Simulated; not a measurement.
# BH2 (doublet): correlated methods under varied settings at angle H2–B1–H3 = 180.0°

What do other methods and options give for BH2 (doublet) at this geometry, and how long do they take?

Method: the settings change from run to run; program: unnamed code, Gaussian basis.

13 further runs of the same task are left out: 1 for a mislabelled method, 8 that didn't finish, 4 set aside as unsound or not needed.

### Step 1. What is computed

The geometry derives from a PBE0/def2-TZVP stationary point (not a proven minimum). One angle is set to the value named; bond lengths are kept.

3 atoms, charge 0, spin multiplicity 2.

Atoms are counted from 1 here; the program's logs count them from 0.

Bond lengths: B1–H2 1.191 Å, B1–H3 1.191 Å. Angles: H2–B1–H3 180.0°.

### Step 2. MRCISD+Q(relaxed)(1,6)/6-31G*

Input file in.yaml:

```yaml
crystal:
  periodic: [false, false, false]
  atoms:
    - {symbol: B, position_ang: [0.000000, 0.000000, 0.000000]}
    - {symbol: H, position_ang: [0.000000, 0.000000, -1.191260]}
    - {symbol: H, position_ang: [0.000000, 0.000000, 1.191260]}
basis:
  gaussian: {orbitals: "6-31G*"}
magnetization: {spin_polarized: false, initial_magnetization: 1}
correlation: {method: fic_mrcisd_q_relaxed, electrons: outside_noble_gas, active_space: {window: {electrons: 1, orbitals: 6}}}
```

Command:

```bash
$ dft run in.yaml --threads 1 --pin off --events-out ev --progress --plain --max-ram 2393MiB
```

The log of the run (excerpt; [...] marks lines left out):

```text
Functional definition: HF
  name "HF"
  cite "Fock, Z. Phys. 61, 126 (1930) doi:10.1007/BF01340294"
  parent pbe
[...]
203 factors; integrals over basis functions are off by at most 5.7e-4 eV
[...]
mean field -700.06796220 eV, -25.7270230877 hartree, gradient 5.8e-7 eV, S^2 0.750000; 2 other end points of the search recorded, 0 dependent functions left out
reference -700.06796220 eV, -25.7270230877 hartree; 4, 3 occupied and 15, 16 virtual orbitals, 203 factors
state -700.06796220 eV, -25.7270230877 hartree
contracted CI cycle   1: correlation 0.00000000 eV, 0.0000000000 hartree, residual 1.11e1 eV
contracted CI cycle   2: correlation -2.00087446 eV, -0.0735307803 hartree, residual 1.89e0 eV
contracted CI cycle   3: correlation -2.07648153 eV, -0.0763092886 hartree, residual 4.59e-1 eV
contracted CI cycle   4: correlation -2.08070439 eV, -0.0764644760 hartree, residual 1.05e-1 eV
contracted CI cycle   5: correlation -2.08098468 eV, -0.0764747764 hartree, residual 3.66e-2 eV
contracted CI cycle   6: correlation -2.08101491 eV, -0.0764758874 hartree, residual 1.22e-2 eV
contracted CI cycle   7: correlation -2.08101716 eV, -0.0764759701 hartree, residual 2.79e-3 eV
contracted CI cycle   8: correlation -2.08101729 eV, -0.0764759750 hartree, residual 6.24e-4 eV
state -700.06796220 eV, -25.7270230877 hartree; corrected -702.24170686 eV, -25.8069067305 hartree
WARN: 5 active orbitals are nearly empty or full. The corrections depend on them more than the energy does, and are more stable in an active space without them
Total energy: -702.24170686 eV, -25.8069067305 hartree
```

Wall time 0.75 s (1 thread of Arm Neoverse V1, shared host).

From the report: 1 determinant; active occupations 1.00, 0.00, 0.00, 0.00, 0.00, 0.00. The report marks this result as in doubt.

### Step 3. CASCI(3,8)/def2-SVP

Input file in.yaml:

```yaml
crystal:
  periodic: [false, false, false]
  atoms:
    - {symbol: B, position_ang: [0.000000, 0.000000, 0.000000]}
    - {symbol: H, position_ang: [0.000000, 0.000000, -1.191260]}
    - {symbol: H, position_ang: [0.000000, 0.000000, 1.191260]}
basis:
  gaussian: {orbitals: def2-SVP}
magnetization: {spin_polarized: false, initial_magnetization: 1}
hamiltonian: {pseudopotentials: {relativity: none}}
correlation: {active_space: {window: {electrons: 3, orbitals: 8}, fixed_orbitals: true, states: [{multiplicity: 2, weights: [0.5, 0.5]}]}}
output: {forces: true}
```

Launched as before.

The log of the run (excerpt; [...] marks lines left out):

```text
Functional definition: HF
  name "HF"
  cite "Fock, Z. Phys. 61, 126 (1930) doi:10.1007/BF01340294"
  parent pbe
[...]
396 factors; integrals over basis functions are off by at most 2.2e-7 eV
[...]
mean field -699.62623061 eV, -25.7107897513 hartree, gradient 1.8e-6 eV, S^2 0.750000; 2 other end points of the search recorded, 0 dependent functions left out
reference -699.62623061 eV, -25.7107897513 hartree; 4, 3 occupied and 20, 21 virtual orbitals, 396 factors
state -699.83440705 eV, -25.7184400942 hartree
state -699.19532453 eV, -25.6949542450 hartree
[...]
Total energy: -699.51486579 eV, -25.7066971696 hartree
Atom 0 at     0.000000     0.000000     0.000000 Å, force    -0.000000    -0.000000    -0.000000 eV/Å
Atom 1 at     0.000000     0.000000    -1.191260 Å, force    -0.000000    -0.000000     0.300306 eV/Å
Atom 2 at     0.000000     0.000000     1.191260 Å, force     0.000000     0.000000    -0.300306 eV/Å
Dipole moment:     0.000000     0.000000    -0.000000 e Å
```

It took 0.15 s on 1 thread of Arm Neoverse V1, shared host.

From the report: 38 determinants; active occupations (of the averaged states) 1.99, 0.50, 0.50, 0.00, 0.00, 0.00, 0.00, 0.00.

### Step 4. NEVPT2(1,8)/aug-cc-pVDZ

Input file in.yaml:

```yaml
crystal:
  periodic: [false, false, false]
  atoms:
    - {symbol: B, position_ang: [0.000000, 0.000000, 0.000000]}
    - {symbol: H, position_ang: [0.000000, 0.000000, -1.191260]}
    - {symbol: H, position_ang: [0.000000, 0.000000, 1.191260]}
basis:
  gaussian: {orbitals: aug-cc-pVDZ}
magnetization: {spin_polarized: false, initial_magnetization: 1}
correlation: {method: sc_nevpt2, electrons: outside_noble_gas, active_space: {window: {electrons: 1, orbitals: 8}}}
```

The command is unchanged.

The log of the run:

```text
Functional definition: HF
  name "HF"
  cite "Fock, Z. Phys. 61, 126 (1930) doi:10.1007/BF01340294"
  parent pbe
  exchange = exact_x
  correlation = 0
400 factors; integrals over basis functions are off by at most 2.1e-4 eV
mean field evaluation 1: about -699.7248 eV, gradient 8.8e0 eV
mean field evaluation 2: about -699.7243 eV, gradient 8.8e0 eV
mean field evaluation 4: about -700.2357 eV, gradient 4.9e-1 eV
mean field evaluation 8: about -700.2402 eV, gradient 2.6e-4 eV
mean field evaluation 16: about -700.2402 eV, gradient 7.6e-5 eV
mean field -700.24019639 eV, -25.7333525775 hartree, gradient 4.1e-7 eV, S^2 0.750000; 3 other end points of the search recorded, 0 dependent functions left out
reference -700.24019639 eV, -25.7333525775 hartree; 4, 3 occupied and 37, 38 virtual orbitals, 400 factors
state -700.24019639 eV, -25.7333525775 hartree
state -700.24019639 eV, -25.7333525775 hartree; corrected -702.29434585 eV, -25.8088411777 hartree
WARN: 7 active orbitals are nearly empty or full. The corrections depend on them more than the energy does, and are more stable in an active space without them
Total energy: -702.29434585 eV, -25.8088411777 hartree
```

Run time: 0.48 s. Hardware: 1 thread of Arm Neoverse V1, shared host.

From the report: 2 determinants; active occupations 1.00, 0.00, 0.00, 0.00, 0.00, 0.00, 0.00, 0.00. The report marks this result as in doubt.

### Step 5. CCSD(T) on ROHF/cc-pVDZ

Input file in.yaml:

```yaml
crystal:
  periodic: [false, false, false]
  atoms:
    - {symbol: B, position_ang: [0.000000, 0.000000, 0.000000]}
    - {symbol: H, position_ang: [0.000000, 0.000000, -1.191260]}
    - {symbol: H, position_ang: [0.000000, 0.000000, 1.191260]}
basis:
  gaussian: {orbitals: cc-pVDZ}
magnetization: {spin_polarized: false, initial_magnetization: 1}
correlation: {method: ccsd_t, electrons: valence}
scf: {omitted_lower_state_checks: [cluster_reference]}
output: {forces: true}
```

Same command.

The log of the run (excerpt; [...] marks lines left out):

```text
Functional definition: HF
  name "HF"
  cite "Fock, Z. Phys. 61, 126 (1930) doi:10.1007/BF01340294"
  parent pbe
[...]
221 factors; integrals over basis functions are off by at most 6.1e-4 eV
[...]
mean field -700.21621093 eV, -25.7324711281 hartree, gradient 7.2e-7 eV, S^2 0.750000; 2 other end points of the search recorded, 0 dependent functions left out
1 core orbitals not correlated: weight in the atoms' cores, before any rotation towards them, 1.000 or more for the frozen orbitals, at most 0.000 for the correlated occupied ones
reference -700.21621093 eV, -25.7324711281 hartree; 3, 2 occupied and 20, 21 virtual orbitals, 221 factors
second order -1.89550847 eV of doubles, -0.05729445 eV of singles
cycle   1  -2.36492917 eV  change   -4.1e-1 eV  update   4.4e-2
[...]
cycle   9  -2.51202210 eV  change   -3.7e-6 eV  update   1.3e-6
perturbative correction -0.03436241 eV, -0.0012627954 hartree
[...]
Total energy: -702.76259545 eV, -25.8260490331 hartree
Atom 0 at     0.000000     0.000000     0.000000 Å, force     0.000000    -0.000000     0.000000 eV/Å
Atom 1 at     0.000000     0.000000    -1.191260 Å, force     0.000000     0.000000     0.074307 eV/Å
Atom 2 at     0.000000     0.000000     1.191260 Å, force    -0.000000    -0.000000    -0.074307 eV/Å
Dipole moment:    -0.000000     0.000000    -0.000000 e Å
Checks for a lower state left out: cluster_reference
```

Run time: 0.45 s. Hardware: 1 thread of Arm Neoverse V1, shared host.

From the report: correlation -2.5464 eV; T1 0.018; largest double amplitude 0.05.

### Step 6. NEVPT2(1,2)/def2-SVPD

Input file in.yaml:

```yaml
crystal:
  periodic: [false, false, false]
  atoms:
    - {symbol: B, position_ang: [0.000000, 0.000000, 0.000000]}
    - {symbol: H, position_ang: [0.000000, 0.000000, -1.191260]}
    - {symbol: H, position_ang: [0.000000, 0.000000, 1.191260]}
basis:
  gaussian: {orbitals: def2-SVPD}
magnetization: {spin_polarized: false, initial_magnetization: 1}
correlation: {method: sc_nevpt2, electrons: outside_noble_gas, active_space: {window: {electrons: 1, orbitals: 2}}}
accuracy: high
```

Launched as before.

The log of the run:

```text
Functional definition: HF
  name "HF"
  cite "Fock, Z. Phys. 61, 126 (1930) doi:10.1007/BF01340294"
  parent pbe
  exchange = exact_x
  correlation = 0
640 factors; integrals over basis functions are off by at most 3.2e-9 eV
mean field evaluation 1: about -699.1535 eV, gradient 8.8e0 eV
mean field evaluation 2: about -699.1536 eV, gradient 8.8e0 eV
mean field evaluation 4: about -699.6386 eV, gradient 3.1e-1 eV
mean field evaluation 8: about -699.6393 eV, gradient 5.1e-5 eV
mean field evaluation 16: about -699.6393 eV, gradient 7.1e-5 eV
mean field -699.63932314 eV, -25.7112708929 hartree, gradient 9.5e-8 eV, S^2 0.750000; 2 other end points of the search recorded, 0 dependent functions left out
reference -699.63932314 eV, -25.7112708929 hartree; 4, 3 occupied and 32, 33 virtual orbitals, 640 factors
state -699.63932314 eV, -25.7112708929 hartree
state -699.63932314 eV, -25.7112708929 hartree; corrected -701.70452144 eV, -25.7871655307 hartree
WARN: 1 active orbitals are nearly empty or full. The corrections depend on them more than the energy does, and are more stable in an active space without them
Total energy: -701.70452144 eV, -25.7871655307 hartree
```

Wall time 0.36 s (1 thread of Arm Neoverse V1, shared host).

From the report: 1 determinant; active occupations 1.00, 0.00. The report marks this result as in doubt.

### Step 7. CASSCF(5,4)/aug-cc-pVDZ

Input file in.yaml:

```yaml
crystal:
  periodic: [false, false, false]
  atoms:
    - {symbol: B, position_ang: [0.000000, 0.000000, 0.000000]}
    - {symbol: H, position_ang: [0.000000, 0.000000, -1.191260]}
    - {symbol: H, position_ang: [0.000000, 0.000000, 1.191260]}
basis:
  gaussian: {orbitals: aug-cc-pVDZ}
magnetization: {spin_polarized: false, initial_magnetization: 1}
hamiltonian: {pseudopotentials: {relativity: scalar}}
correlation: {active_space: {window: {electrons: 5, orbitals: 4}, states: [{multiplicity: 2, weights: [0.5, 1, 1]}]}}
scf: {lower_state_search: light}
output: {forces: true}
```

The command is unchanged.

The log of the run (excerpt; [...] marks lines left out):

```text
Functional definition: HF
  name "HF"
  cite "Fock, Z. Phys. 61, 126 (1930) doi:10.1007/BF01340294"
  parent pbe
[...]
637 factors; integrals over basis functions are off by at most 1.5e-7 eV
[...]
mean field -700.41489429 eV, -25.7397726070 hartree, gradient 4.1e-7 eV, S^2 0.750000; 3 other end points of the search recorded, 0 dependent functions left out
reference -700.41489429 eV, -25.7397726070 hartree; 4, 3 occupied and 37, 38 virtual orbitals, 637 factors
state -700.50189956 eV, -25.7429699916 hartree
state -700.50189956 eV, -25.7429699916 hartree
state -692.68577124 eV, -25.4557325737 hartree
an earlier search ended where averaged states of different weights were degenerate, so these states were given the mean of their weights and the orbitals were optimised with it
[...]
Total energy: -697.37544823 eV, -25.6280750244 hartree
Relativity: scalar
Atom 0 at     0.000000     0.000000     0.000000 Å, force     0.000000     0.000000    -0.000000 eV/Å
Atom 1 at     0.000000     0.000000    -1.191260 Å, force     0.000000     0.000000    -0.508070 eV/Å
Atom 2 at     0.000000     0.000000     1.191260 Å, force    -0.000000    -0.000000     0.508070 eV/Å
Dipole moment:     0.000000     0.000000     0.000000 e Å
```

Run time: 0.75 s. Hardware: 1 thread of Arm Neoverse V1, shared host.

From the report: 24 determinants; active occupations (of the averaged states) 1.99, 1.60, 0.70, 0.70.

### Step 8. MP2 on UHF/def2-mTZVP

Input file in.yaml:

```yaml
crystal:
  periodic: [false, false, false]
  atoms:
    - {symbol: B, position_ang: [0.000000, 0.000000, 0.000000]}
    - {symbol: H, position_ang: [0.000000, 0.000000, -1.191260]}
    - {symbol: H, position_ang: [0.000000, 0.000000, 1.191260]}
basis:
  gaussian: {orbitals: def2-mTZVP}
magnetization: {spin_polarized: true, initial_magnetization: 1}
correlation: {method: mp2, electrons: valence}
```

Launched as before.

The log of the run:

```text
Functional definition: HF
  name "HF"
  cite "Fock, Z. Phys. 61, 126 (1930) doi:10.1007/BF01340294"
  parent pbe
  exchange = exact_x
  correlation = 0
247 factors; integrals over basis functions are off by at most 1.0e-3 eV
mean field evaluation 1: about -699.8066 eV, gradient 7.1e0 eV
mean field evaluation 2: about -699.8054 eV, gradient 7.1e0 eV
mean field evaluation 4: about -700.3885 eV, gradient 6.0e-1 eV
mean field evaluation 8: about -700.3960 eV, gradient 1.3e-3 eV
mean field evaluation 16: about -700.3958 eV, gradient 1.2e-1 eV
mean field -700.39603828 eV, -25.7390796614 hartree, gradient 1.3e-6 eV, S^2 0.764735; 2 other end points of the search recorded, 0 dependent functions left out
1 core orbitals not correlated: weight in the atoms' cores, before any rotation towards them, 1.000 or more for the frozen orbitals, at most 0.000 for the correlated occupied ones
reference -700.39603828 eV, -25.7390796614 hartree; 3, 2 occupied and 21, 22 virtual orbitals, 247 factors
second order -1.55110063 eV of doubles, -0.00000000 eV of singles
Total energy: -701.94713891 eV, -25.7960815582 hartree
```

It took 0.12 s on 1 thread of Arm Neoverse V1, shared host.

From the report: ⟨S²⟩ of the determinant 0.765 (pure doublet: 0.75).

### Step 9. CCSD on ROHF/aug-cc-pVDZ

Input file in.yaml:

```yaml
crystal:
  periodic: [false, false, false]
  atoms:
    - {symbol: B, position_ang: [0.000000, 0.000000, 0.000000]}
    - {symbol: H, position_ang: [0.000000, 0.000000, -1.191260]}
    - {symbol: H, position_ang: [0.000000, 0.000000, 1.191260]}
basis:
  gaussian: {orbitals: aug-cc-pVDZ}
magnetization: {spin_polarized: false, initial_magnetization: 1}
correlation: {method: ccsd, electrons: all}
scf: {lower_state_search: light}
output: {forces: true}
```

Launched as before.

The log of the run (excerpt; [...] marks lines left out):

```text
Functional definition: HF
  name "HF"
  cite "Fock, Z. Phys. 61, 126 (1930) doi:10.1007/BF01340294"
  parent pbe
[...]
400 factors; integrals over basis functions are off by at most 2.1e-4 eV
[...]
mean field -700.24019639 eV, -25.7333525775 hartree, gradient 4.1e-7 eV, S^2 0.750000; 3 other end points of the search recorded, 0 dependent functions left out
reference -700.24019639 eV, -25.7333525775 hartree; 4, 3 occupied and 37, 38 virtual orbitals, 400 factors
second order -2.01807680 eV of doubles, -0.05767409 eV of singles
cycle   1  -2.49157535 eV  change   -4.1e-1 eV  update   4.4e-2
[...]
cycle  10  -2.63953190 eV  change   -1.4e-6 eV  update   8.2e-7
[...]
Total energy: -702.87972829 eV, -25.8303535857 hartree
Atom 0 at     0.000000     0.000000     0.000000 Å, force     0.000000    -0.000000    -0.000000 eV/Å
Atom 1 at     0.000000     0.000000    -1.191260 Å, force     0.000000     0.000000     0.178046 eV/Å
Atom 2 at     0.000000     0.000000     1.191260 Å, force    -0.000000    -0.000000    -0.178046 eV/Å
Dipole moment:    -0.000000     0.000000    -0.000000 e Å
```

Wall time 1.4 s (1 thread of Arm Neoverse V1, shared host).

From the report: correlation -2.6395 eV; T1 0.015; largest double amplitude 0.04.

### Step 10. BCCD(T) on ROHF/STO-3G

Edit in.yaml of step 9 so:

```diff
@@ -7,6 +7,4 @@
 basis:
-  gaussian: {orbitals: aug-cc-pVDZ}
+  gaussian: {orbitals: STO-3G}
 magnetization: {spin_polarized: false, initial_magnetization: 1}
-correlation: {method: ccsd, electrons: all}
-scf: {lower_state_search: light}
-output: {forces: true}
+correlation: {method: bccd_t, electrons: outside_noble_gas}
```

Same command.

The log of the run (excerpt; [...] marks lines left out):

```text
Functional definition: HF
  name "HF"
  cite "Fock, Z. Phys. 61, 126 (1930) doi:10.1007/BF01340294"
  parent pbe
[...]
84 factors; integrals over basis functions are off by at most 8.0e-6 eV
[...]
mean field -690.53893358 eV, -25.3768377451 hartree, gradient 7.1e-7 eV, S^2 0.750000; 3 other end points of the search recorded, 0 dependent functions left out
[...]
1 core orbitals not correlated: weight in the atoms' cores, before any rotation towards them, 1.000 or more for the frozen orbitals, at most 0.000 for the correlated occupied ones
reference -690.53893358 eV, -25.3768377451 hartree; 3, 2 occupied and 3, 4 virtual orbitals, 84 factors
second order -0.70460985 eV of doubles, -0.04845649 eV of singles
cycle   1  -1.03756272 eV  change   -2.8e-1 eV  update   4.5e-2
[...]
cycle   8  -1.19876996 eV  change   -1.9e-6 eV  update   1.6e-6
perturbative correction -0.00461135 eV, -0.0001694641 hartree
Total energy: -691.74231489 eV, -25.4210611925 hartree
```

Run time: 0.18 s. Hardware: 1 thread of Arm Neoverse V1, shared host.

From the report: correlation -1.2034 eV; largest double amplitude 0.09.

### Step 11. All runs side by side

Where basis and cores are those of an earlier FCI/aug-cc-pVDZ run (-702.8891 eV), and the state is the same kind, the miss against it is given. † marks a result that the program doubts.

```
                                                           level         correlated  functions  energy (eV)  from FCI (meV)    time
                                 MRCISD+Q(relaxed)(1,6)/6-31G* †  outside noble gas         19    -702.2417                  0.75 s
                    CASCI(3,8)/def2-SVP (mean of several states)                            24    -699.5149                  0.15 s
                                       NEVPT2(1,8)/aug-cc-pVDZ †  outside noble gas         41    -702.2943           594.8  0.48 s
                                         CCSD(T) on ROHF/cc-pVDZ            valence         24    -702.7626                  0.45 s
                                         NEVPT2(1,2)/def2-SVPD †  outside noble gas         36    -701.7045                  0.36 s
CASSCF(5,4)/aug-cc-pVDZ (mean of several states, relativity set)                            41    -697.3754                  0.75 s
                                           MP2 on UHF/def2-mTZVP            valence         25    -701.9471                  0.12 s
                                        CCSD on ROHF/aug-cc-pVDZ                all         41    -702.8797                   1.4 s
                                          BCCD(T) on ROHF/STO-3G  outside noble gas          7    -691.7423                  0.18 s
```

### Step 12. Summary of results

| quantity | value |
| --- | --- |
| runs | 9 |
| quickest | MP2 on UHF/def2-mTZVP, 0.12 s |
| slowest | CCSD on ROHF/aug-cc-pVDZ, 1.4 s |

Total energies in different bases, with other cores or another treatment of relativity can't be set against each other. CCSD on ROHF/aug-cc-pVDZ took 12 times as long as MP2 on UHF/def2-mTZVP; the jobs differ in more than the method.
